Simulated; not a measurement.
# BH₄ (doublet): the correlation ladder at distance B1–H4 along a hydrogen transfer = 1.418 Å, cc-pVDZ

How much of the correlation energy of BH₄ (doublet) does each wave-function method recover here?

Program: an electronic-structure code, Gaussian basis. Level of theory: cc-pVDZ, core rule «outside noble gas», up to 1 orbitals frozen. These are calculated values, not measurements.

The runs, in order: UHF; CCSD(T) on ROHF; CCSD(T) on UHF; BCCD(T) on ROHF; CISD; CCSDT(Q) on ROHF; CCSDT(Q) on UHF; CCSDTQ on ROHF; CCSDTQ on UHF; CASSCF and MRCISD+Q, 3 electrons in 3 orbitals; CASSCF and NEVPT2, 3 electrons in 3 orbitals; CASSCF and MRCISD+Q, 7 electrons in 8 orbitals; CASSCF and NEVPT4(SD), 7 electrons in 8 orbitals; CASSCF and NEVPT2, 7 electrons in 8 orbitals; Full CI.

6 further runs of the same task are left out: 6 for a known fault of the program.

**1. What is computed**

The geometry derives from fragments relaxed apart (PBE0/def2-TZVP) and kept rigid, so it is no stationary point. A hydrogen atom is moved between rigid fragments.

5 atoms, charge 0, spin multiplicity 2.

Atoms are counted from 1 here; the program's logs count them from 0.

Bond lengths: B1–H2 1.193 Å, B1–H3 1.193 Å, B1–H4 1.418 Å. Angles: H2–B1–H3 120.0°, H2–B1–H4 120.0°, H3–B1–H4 120.0°.

In the tables R marks a restricted open-shell determinant and U an unrestricted one; 'valence' is the active space of 7 electrons in 8 orbitals; 'pair' is the active space of 3 electrons in 3 orbitals; energies count from the table's Hartree-Fock row.

**2. UHF**

in.yaml reads:

```yaml
crystal:
  periodic: [false, false, false]
  atoms:
    - {symbol: B, position_ang: [-0.182505, 0.000000, 0.000000]}
    - {symbol: H, position_ang: [-0.779238, 1.033571, 0.000000]}
    - {symbol: H, position_ang: [-0.779238, -1.033571, 0.000000]}
    - {symbol: H, position_ang: [1.235495, 0.000000, 0.000000]}
    - {symbol: H, position_ang: [2.280495, 0.000000, 0.000000]}
basis:
  gaussian: {orbitals: cc-pVDZ}
magnetization: {spin_polarized: true, initial_magnetization: 1}
hamiltonian: {xc: hf}
output: {orbitals: {seedname: orbitals}}
```

Run with:

```console
$ dft run in.yaml --threads 1 --pin off --events-out ev --progress --plain --max-ram 2816MiB --backend cpu
```

Output:

```text
Functional definition: HF
  name "HF"
  cite "Fock, Z. Phys. 61, 126 (1930) doi:10.1007/BF01340294"
  parent pbe
  exchange = exact_x
  correlation = 0
303 factors; integrals over basis functions are off by at most 1.1e-3 eV
mean field evaluation 1: about -729.8626 eV, gradient 8.2e0 eV
mean field evaluation 2: about -729.8624 eV, gradient 8.2e0 eV
mean field evaluation 4: about -730.7672 eV, gradient 1.2e0 eV
mean field evaluation 8: about -730.7998 eV, gradient 1.9e-4 eV
mean field -730.79971532 eV, -26.8563941840 hartree, gradient 1.0e-5 eV, S^2 0.778009; 0 other end points of the search recorded, 0 dependent functions left out
reference -730.79971532 eV, -26.8563941840 hartree; 5, 4 occupied and 29, 30 virtual orbitals, 303 factors
Total energy: -730.79971532 eV, -26.8563941840 hartree
```

Wall time 0.22 s (1 thread of AMD EPYC 7R13, shared host).

From the report: ⟨S²⟩ of the determinant 0.778 (pure doublet: 0.75).

**3. CCSD(T) on ROHF**

in.yaml: that of step 2 with these lines changed.

```diff
@@ -10,4 +10,4 @@
   gaussian: {orbitals: cc-pVDZ}
-magnetization: {spin_polarized: true, initial_magnetization: 1}
-hamiltonian: {xc: hf}
-output: {orbitals: {seedname: orbitals}}
+magnetization: {spin_polarized: false, initial_magnetization: 1}
+correlation: {method: ccsd_t, electrons: outside_noble_gas}
+output: {forces: true}
```

The command is unchanged.

Output (excerpt; [...] marks lines left out):

```text
Functional definition: HF
  name "HF"
  cite "Fock, Z. Phys. 61, 126 (1930) doi:10.1007/BF01340294"
  parent pbe
[...]
303 factors; integrals over basis functions are off by at most 1.1e-3 eV
[...]
mean field -730.58816719 eV, -26.8486199337 hartree, gradient 2.0e-6 eV, S^2 0.750000; 1 other end points of the search recorded, 0 dependent functions left out
determinant -730.58816719 eV, -26.8486199337 hartree, with singles and doubles -734.28765578 eV, -26.9845736319 hartree
determinant -728.57252949 eV, -26.7745466145 hartree, with singles and doubles -732.62143272 eV, -26.9233410638 hartree
1 core orbitals not correlated: weight in the atoms' cores, before any rotation towards them, 1.000 or more for the frozen orbitals, at most 0.000 for the correlated occupied ones
reference -730.58816719 eV, -26.8486199337 hartree; 4, 3 occupied and 29, 30 virtual orbitals, 303 factors
second order -2.83183365 eV of doubles, -0.10303481 eV of singles
cycle   1  -3.69956605 eV  change   -7.7e-5 eV  update   1.8e-4
[...]
cycle   6  -3.69958985 eV  change   -5.4e-6 eV  update   1.3e-6
perturbative correction -0.06009559 eV, -0.0022084724 hartree
[...]
Total energy: -734.34785263 eV, -26.9867858254 hartree
Atom 0 at    -0.182505     0.000000     0.000000 Å, force     0.701646    -0.000000     0.000000 eV/Å
Atom 1 at    -0.779238     1.033571     0.000000 Å, force    -0.023795     0.423677    -0.000000 eV/Å
Atom 2 at    -0.779238    -1.033571     0.000000 Å, force    -0.023795    -0.423677    -0.000000 eV/Å
Atom 3 at     1.235495     0.000000     0.000000 Å, force    -0.859104    -0.000000     0.000000 eV/Å
Atom 4 at     2.280495     0.000000     0.000000 Å, force     0.205048     0.000000     0.000000 eV/Å
Dipole moment:    -0.180613     0.000000     0.000000 e Å
```

Wall time 2 s (1 thread of AMD EPYC 7R13, shared host).

From the report: correlation -3.7597 eV; T1 0.025; largest double amplitude 0.05.

**4. CCSD(T) on UHF**

in.yaml: that of step 3 with these lines changed.

```diff
@@ -10,3 +10,3 @@
   gaussian: {orbitals: cc-pVDZ}
-magnetization: {spin_polarized: false, initial_magnetization: 1}
+magnetization: {spin_polarized: true, initial_magnetization: 1}
 correlation: {method: ccsd_t, electrons: outside_noble_gas}
```

The command is unchanged.

Output (excerpt; [...] marks lines left out):

```text
Functional definition: HF
  name "HF"
  cite "Fock, Z. Phys. 61, 126 (1930) doi:10.1007/BF01340294"
  parent pbe
[...]
303 factors; integrals over basis functions are off by at most 1.1e-3 eV
[...]
mean field -730.79971532 eV, -26.8563941840 hartree, gradient 1.1e-6 eV, S^2 0.778009; 2 other end points of the search recorded, 0 dependent functions left out
determinant -730.79971532 eV, -26.8563941840 hartree, with singles and doubles -734.29170732 eV, -26.9847225233 hartree
determinant -728.69035969 eV, -26.7788767944 hartree, with singles and doubles -732.62326473 eV, -26.9234083890 hartree
1 core orbitals not correlated: weight in the atoms' cores, before any rotation towards them, 1.000 or more for the frozen orbitals, at most 0.000 for the correlated occupied ones
reference -730.79971532 eV, -26.8563941840 hartree; 4, 3 occupied and 29, 30 virtual orbitals, 303 factors
second order -2.71407465 eV of doubles, -0.00000000 eV of singles
cycle   1  -3.49209503 eV  change   -1.0e-4 eV  update   3.3e-4
[...]
cycle   7  -3.49221474 eV  change   -1.7e-6 eV  update   4.6e-7
perturbative correction -0.05584909 eV, -0.0020524163 hartree
[...]
Total energy: -734.34777915 eV, -26.9867831251 hartree
Atom 0 at    -0.182505     0.000000     0.000000 Å, force     0.702921     0.000000    -0.000000 eV/Å
Atom 1 at    -0.779238     1.033571     0.000000 Å, force    -0.023517     0.423104     0.000000 eV/Å
Atom 2 at    -0.779238    -1.033571     0.000000 Å, force    -0.023517    -0.423104     0.000000 eV/Å
Atom 3 at     1.235495     0.000000     0.000000 Å, force    -0.863262    -0.000000    -0.000000 eV/Å
Atom 4 at     2.280495     0.000000     0.000000 Å, force     0.207375    -0.000000     0.000000 eV/Å
Dipole moment:    -0.180622     0.000000    -0.000000 e Å
```

It took 1.2 s on 1 thread of AMD EPYC 7R13, shared host.

From the report: ⟨S²⟩ of the determinant 0.778 (pure doublet: 0.75); correlation -3.5481 eV; T1 0.013; largest double amplitude 0.05.

**5. BCCD(T) on ROHF**

in.yaml: that of step 4 with these lines changed.

```diff
@@ -10,4 +10,3 @@
   gaussian: {orbitals: cc-pVDZ}
-magnetization: {spin_polarized: true, initial_magnetization: 1}
-correlation: {method: ccsd_t, electrons: outside_noble_gas}
-output: {forces: true}
+magnetization: {spin_polarized: false, initial_magnetization: 1}
+correlation: {method: bccd_t, electrons: outside_noble_gas}
```

The command is unchanged.

Output (excerpt; [...] marks lines left out):

```text
Functional definition: HF
  name "HF"
  cite "Fock, Z. Phys. 61, 126 (1930) doi:10.1007/BF01340294"
  parent pbe
[...]
303 factors; integrals over basis functions are off by at most 1.1e-3 eV
[...]
mean field -730.58816719 eV, -26.8486199337 hartree, gradient 2.0e-6 eV, S^2 0.750000; 1 other end points of the search recorded, 0 dependent functions left out
determinant -730.58816719 eV, -26.8486199337 hartree, with singles and doubles -734.28765578 eV, -26.9845736319 hartree
determinant -728.57252949 eV, -26.7745466145 hartree, with singles and doubles -732.62143272 eV, -26.9233410638 hartree
1 core orbitals not correlated: weight in the atoms' cores, before any rotation towards them, 1.000 or more for the frozen orbitals, at most 0.000 for the correlated occupied ones
reference -730.58816719 eV, -26.8486199337 hartree; 4, 3 occupied and 29, 30 virtual orbitals, 303 factors
second order -2.83183365 eV of doubles, -0.10303481 eV of singles
cycle   1  -3.70483125 eV  change   -5.3e-3 eV  update   4.2e-3
[...]
cycle   8  -3.70175031 eV  change   -2.6e-6 eV  update   2.8e-6
perturbative correction -0.05797954 eV, -0.0021307087 hartree
Total energy: -734.34789704 eV, -26.9867874573 hartree
```

Wall time 1.1 s (1 thread of AMD EPYC 7R13, shared host).

From the report: correlation -3.7597 eV; largest double amplitude 0.05.

**6. CISD**

in.yaml: that of step 5 with these lines changed.

```diff
@@ -11,2 +11,2 @@
 magnetization: {spin_polarized: false, initial_magnetization: 1}
-correlation: {method: bccd_t, electrons: outside_noble_gas}
+correlation: {active_space: {ras: {orbitals: [3, 1, 29], electrons: 7, max_holes: 2, max_particles: 2}, fixed_orbitals: true}}
```

Same command.

Output:

```text
Functional definition: HF
  name "HF"
  cite "Fock, Z. Phys. 61, 126 (1930) doi:10.1007/BF01340294"
  parent pbe
  exchange = exact_x
  correlation = 0
303 factors; integrals over basis functions are off by at most 1.1e-3 eV
mean field evaluation 1: about -729.8420 eV, gradient 9.5e0 eV
mean field evaluation 2: about -729.8418 eV, gradient 9.5e0 eV
mean field evaluation 4: about -730.5518 eV, gradient 9.9e-1 eV
mean field evaluation 8: about -730.5882 eV, gradient 1.3e-2 eV
mean field -730.58816719 eV, -26.8486199337 hartree, gradient 2.0e-6 eV, S^2 0.750000; 0 other end points of the search recorded, 0 dependent functions left out
reference -730.58816719 eV, -26.8486199337 hartree; 5, 4 occupied and 29, 30 virtual orbitals, 303 factors
state -734.14420812 eV, -26.9793020276 hartree
Total energy: -734.14420812 eV, -26.9793020276 hartree
```

Wall time 0.73 s (1 thread of AMD EPYC 7R13, shared host).

From the report: 6,194 determinants.

**7. CCSDT(Q) on ROHF**

in.yaml: that of step 6 with these lines changed.

```diff
@@ -11,2 +11,2 @@
 magnetization: {spin_polarized: false, initial_magnetization: 1}
-correlation: {active_space: {ras: {orbitals: [3, 1, 29], electrons: 7, max_holes: 2, max_particles: 2}, fixed_orbitals: true}}
+correlation: {method: ccsdt_q, electrons: outside_noble_gas}
```

Launched as before.

Output (excerpt; [...] marks lines left out):

```text
Functional definition: HF
  name "HF"
  cite "Fock, Z. Phys. 61, 126 (1930) doi:10.1007/BF01340294"
  parent pbe
[...]
604 factors; integrals over basis functions are off by at most 1.6e-7 eV
[...]
mean field -730.58816953 eV, -26.8486200197 hartree, gradient 2.0e-6 eV, S^2 0.750000; 1 other end points of the search recorded, 0 dependent functions left out
determinant -730.58816953 eV, -26.8486200197 hartree, with singles and doubles -734.28764299 eV, -26.9845731619 hartree
determinant -728.57253267 eV, -26.7745467315 hartree, with singles and doubles -732.62142368 eV, -26.9233407315 hartree
1 core orbitals not correlated: weight in the atoms' cores, before any rotation towards them, 1.000 or more for the frozen orbitals, at most 0.000 for the correlated occupied ones
reference -730.58816953 eV, -26.8486200197 hartree; 4, 3 occupied and 29, 30 virtual orbitals, 604 factors
second order -2.83185110 eV of doubles, -0.10303468 eV of singles
cycle   1  -3.48848282 eV  change   -5.5e-1 eV  update   5.5e-2
[...]
cycle  13  -3.77423837 eV  change   -1.2e-7 eV  update   5.1e-7
perturbative correction -0.00162115 eV, -0.0000595762 hartree
Total energy: -734.36402905 eV, -26.9873802978 hartree
```

Wall time 4.6 s (1 thread of AMD EPYC 7R13, shared host).

From the report: correlation -3.7759 eV; T1 0.026; largest double amplitude 0.05.

**8. CCSDT(Q) on UHF**

in.yaml: that of step 7 with these lines changed.

```diff
@@ -10,3 +10,3 @@
   gaussian: {orbitals: cc-pVDZ}
-magnetization: {spin_polarized: false, initial_magnetization: 1}
+magnetization: {spin_polarized: true, initial_magnetization: 1}
 correlation: {method: ccsdt_q, electrons: outside_noble_gas}
```

Same command.

Output (excerpt; [...] marks lines left out):

```text
Functional definition: HF
  name "HF"
  cite "Fock, Z. Phys. 61, 126 (1930) doi:10.1007/BF01340294"
  parent pbe
[...]
604 factors; integrals over basis functions are off by at most 1.6e-7 eV
[...]
mean field -730.79971734 eV, -26.8563942583 hartree, gradient 1.1e-6 eV, S^2 0.778009; 2 other end points of the search recorded, 0 dependent functions left out
determinant -730.79971734 eV, -26.8563942583 hartree, with singles and doubles -734.29169441 eV, -26.9847220486 hartree
determinant -728.69036312 eV, -26.7788769205 hartree, with singles and doubles -732.62325505 eV, -26.9234080332 hartree
1 core orbitals not correlated: weight in the atoms' cores, before any rotation towards them, 1.000 or more for the frozen orbitals, at most 0.000 for the correlated occupied ones
reference -730.79971734 eV, -26.8563942583 hartree; 4, 3 occupied and 29, 30 virtual orbitals, 604 factors
second order -2.71409187 eV of doubles, -0.00000000 eV of singles
cycle   1  -3.26161994 eV  change   -5.5e-1 eV  update   5.5e-2
[...]
cycle  14  -3.56291009 eV  change    6.1e-7 eV  update   2.3e-7
perturbative correction -0.00149842 eV, -0.0000550657 hartree
Total energy: -734.36412584 eV, -26.9873838547 hartree
```

Wall time 4.5 s (1 thread of AMD EPYC 7R13, shared host).

From the report: ⟨S²⟩ of the determinant 0.778 (pure doublet: 0.75); correlation -3.5644 eV; T1 0.014; largest double amplitude 0.05.

**9. CCSDTQ on ROHF**

in.yaml: that of step 8 with these lines changed.

```diff
@@ -10,3 +10,3 @@
   gaussian: {orbitals: cc-pVDZ}
-magnetization: {spin_polarized: true, initial_magnetization: 1}
-correlation: {method: ccsdt_q, electrons: outside_noble_gas}
+magnetization: {spin_polarized: false, initial_magnetization: 1}
+correlation: {method: ccsdtq, electrons: outside_noble_gas}
```

Run with:

```console
$ dft run in.yaml --threads 2 --pin off --events-out ev --progress --plain --max-ram 16896MiB --backend cuda --devices 0, --max-vram 18GiB
```

Output (excerpt; [...] marks lines left out):

```text
Functional definition: HF
  name "HF"
  cite "Fock, Z. Phys. 61, 126 (1930) doi:10.1007/BF01340294"
  parent pbe
[...]
604 factors; integrals over basis functions are off by at most 1.6e-7 eV
[...]
mean field -730.58816953 eV, -26.8486200197 hartree, gradient 2.0e-6 eV, S^2 0.750000; 1 other end points of the search recorded, 0 dependent functions left out
determinant -730.58816953 eV, -26.8486200197 hartree, with singles and doubles -734.28764261 eV, -26.9845731479 hartree
determinant -728.57253267 eV, -26.7745467315 hartree, with singles and doubles -732.62142279 eV, -26.9233406990 hartree
1 core orbitals not correlated: weight in the atoms' cores, before any rotation towards them, 1.000 or more for the frozen orbitals, at most 0.000 for the correlated occupied ones
reference -730.58816953 eV, -26.8486200197 hartree; 4, 3 occupied and 29, 30 virtual orbitals, 604 factors
second order -2.83185110 eV of doubles, -0.10303468 eV of singles
cycle   1  -3.48848398 eV  change   -5.5e-1 eV  update   5.5e-2
[...]
cycle  14  -3.77622741 eV  change    3.4e-7 eV  update   4.0e-7
Total energy: -734.36439694 eV, -26.9873938173 hartree
```

Run time: 8.5 s. Hardware: 1 × H100 (card shared with other runs) with 2 threads of AMD EPYC 7R13, shared host; peak host memory 0.85 GiB.

From the report: correlation -3.7762 eV; T1 0.026; largest double amplitude 0.05.

**10. CCSDTQ on UHF**

in.yaml: that of step 9 with these lines changed.

```diff
@@ -10,3 +10,3 @@
   gaussian: {orbitals: cc-pVDZ}
-magnetization: {spin_polarized: false, initial_magnetization: 1}
+magnetization: {spin_polarized: true, initial_magnetization: 1}
 correlation: {method: ccsdtq, electrons: outside_noble_gas}
```

Launched as before.

Output (excerpt; [...] marks lines left out):

```text
Functional definition: HF
  name "HF"
  cite "Fock, Z. Phys. 61, 126 (1930) doi:10.1007/BF01340294"
  parent pbe
[...]
604 factors; integrals over basis functions are off by at most 1.6e-7 eV
[...]
mean field -730.79971734 eV, -26.8563942583 hartree, gradient 1.1e-6 eV, S^2 0.778009; 2 other end points of the search recorded, 0 dependent functions left out
determinant -730.79971734 eV, -26.8563942583 hartree, with singles and doubles -734.29169404 eV, -26.9847220351 hartree
determinant -728.69036312 eV, -26.7788769205 hartree, with singles and doubles -732.62325445 eV, -26.9234080111 hartree
1 core orbitals not correlated: weight in the atoms' cores, before any rotation towards them, 1.000 or more for the frozen orbitals, at most 0.000 for the correlated occupied ones
reference -730.79971734 eV, -26.8563942583 hartree; 4, 3 occupied and 29, 30 virtual orbitals, 604 factors
second order -2.71409187 eV of doubles, -0.00000000 eV of singles
cycle   1  -3.26162104 eV  change   -5.5e-1 eV  update   5.5e-2
[...]
cycle  15  -3.56474268 eV  change    4.3e-7 eV  update   2.5e-7
Total energy: -734.36446001 eV, -26.9873961354 hartree
```

Wall time 10 s (1 × H100 (card shared with other runs) with 2 threads of AMD EPYC 7R13, shared host); peak host memory 0.85 GiB.

From the report: ⟨S²⟩ of the determinant 0.778 (pure doublet: 0.75); correlation -3.5647 eV; T1 0.014; largest double amplitude 0.05.

**11. CASSCF and MRCISD+Q, 3 electrons in 3 orbitals**

in.yaml: that of step 10 with these lines changed.

```diff
@@ -10,3 +10,3 @@
   gaussian: {orbitals: cc-pVDZ}
-magnetization: {spin_polarized: true, initial_magnetization: 1}
-correlation: {method: ccsdtq, electrons: outside_noble_gas}
+magnetization: {spin_polarized: false, initial_magnetization: 1}
+correlation: {method: fic_mrcisd_q, electrons: outside_noble_gas, active_space: {window: {electrons: 3, orbitals: 3}}}
```

Run with:

```console
$ dft run in.yaml --threads 1 --pin off --events-out ev --progress --plain --max-ram 2816MiB --backend cpu
```

Output (excerpt; [...] marks lines left out):

```text
Functional definition: HF
  name "HF"
  cite "Fock, Z. Phys. 61, 126 (1930) doi:10.1007/BF01340294"
  parent pbe
[...]
303 factors; integrals over basis functions are off by at most 1.1e-3 eV
[...]
mean field -730.58816719 eV, -26.8486199337 hartree, gradient 2.0e-6 eV, S^2 0.750000; 0 other end points of the search recorded, 0 dependent functions left out
reference -730.58816719 eV, -26.8486199337 hartree; 5, 4 occupied and 29, 30 virtual orbitals, 303 factors
state -731.23244921 eV, -26.8722968614 hartree
contracted CI cycle   1: correlation 0.00000000 eV, 0.0000000000 hartree, residual 1.38e1 eV
contracted CI cycle   2: correlation -2.88968566 eV, -0.1061939893 hartree, residual 2.21e0 eV
contracted CI cycle   3: correlation -2.96613614 eV, -0.1090034926 hartree, residual 5.06e-1 eV
contracted CI cycle   4: correlation -2.97046886 eV, -0.1091627172 hartree, residual 1.35e-1 eV
[...]
contracted CI cycle   5: correlation -3.21953094 eV, -0.1183155799 hartree, residual 7.51e-2 eV
contracted CI cycle   6: correlation -3.21965648 eV, -0.1183201932 hartree, residual 3.20e-2 eV
contracted CI cycle   7: correlation -3.21967476 eV, -0.1183208651 hartree, residual 1.13e-2 eV
contracted CI cycle   8: correlation -3.21967680 eV, -0.1183209399 hartree, residual 3.70e-3 eV
contracted CI cycle   9: correlation -3.21967703 eV, -0.1183209483 hartree, residual 1.19e-3 eV
contracted CI cycle  10: correlation -3.21967705 eV, -0.1183209493 hartree, residual 3.49e-4 eV
state -730.94766081 eV, -26.8618310808 hartree; corrected -734.38122861 eV, -26.9880123699 hartree
state -730.94766081 eV, -26.8618310808 hartree; corrected -734.38122861 eV, -26.9880123699 hartree
the orbitals are reached from a further start. From the first start the search ends at -731.23244858 eV, -26.8722968381 hartree
WARN: the results are in doubt because another end's mean lies 0.285 eV lower, and its corrected mean 0.012 eV higher
Total energy: -734.38122861 eV, -26.9880123699 hartree
In doubt: another end's mean lies 0.285 eV lower, and its corrected mean 0.012 eV higher
```

Wall time 1.2 s (1 thread of AMD EPYC 7R13, shared host).

From the report: 9 determinants; active occupations 1.98, 1.00, 0.02. The program marks this result as in doubt; its last lines say why.

**12. CASSCF and NEVPT2, 3 electrons in 3 orbitals**

in.yaml: that of step 11 with these lines changed.

```diff
@@ -11,2 +11,2 @@
 magnetization: {spin_polarized: false, initial_magnetization: 1}
-correlation: {method: fic_mrcisd_q, electrons: outside_noble_gas, active_space: {window: {electrons: 3, orbitals: 3}}}
+correlation: {method: sc_nevpt2, electrons: outside_noble_gas, active_space: {window: {electrons: 3, orbitals: 3}}}
```

The command is unchanged.

Output:

```text
Functional definition: HF
  name "HF"
  cite "Fock, Z. Phys. 61, 126 (1930) doi:10.1007/BF01340294"
  parent pbe
  exchange = exact_x
  correlation = 0
303 factors; integrals over basis functions are off by at most 1.1e-3 eV
mean field evaluation 1: about -729.8420 eV, gradient 9.5e0 eV
mean field evaluation 2: about -729.8418 eV, gradient 9.5e0 eV
mean field evaluation 4: about -730.5518 eV, gradient 9.9e-1 eV
mean field evaluation 8: about -730.5882 eV, gradient 1.3e-2 eV
mean field -730.58816719 eV, -26.8486199337 hartree, gradient 2.0e-6 eV, S^2 0.750000; 0 other end points of the search recorded, 0 dependent functions left out
reference -730.58816719 eV, -26.8486199337 hartree; 5, 4 occupied and 29, 30 virtual orbitals, 303 factors
state -731.23244921 eV, -26.8722968614 hartree
state -731.23244921 eV, -26.8722968614 hartree; corrected -733.59815215 eV, -26.9592348407 hartree
state -730.94766081 eV, -26.8618310808 hartree
state -730.94766081 eV, -26.8618310808 hartree; corrected -733.52006296 eV, -26.9563651161 hartree
state -731.23244921 eV, -26.8722968614 hartree; corrected -733.59815215 eV, -26.9592348407 hartree
Total energy: -733.59815215 eV, -26.9592348407 hartree
```

Wall time 0.43 s (1 thread of AMD EPYC 7R13, shared host).

From the report: 9 determinants; active occupations 1.97, 1.00, 0.03.

(Continued in part 2 of 2.)
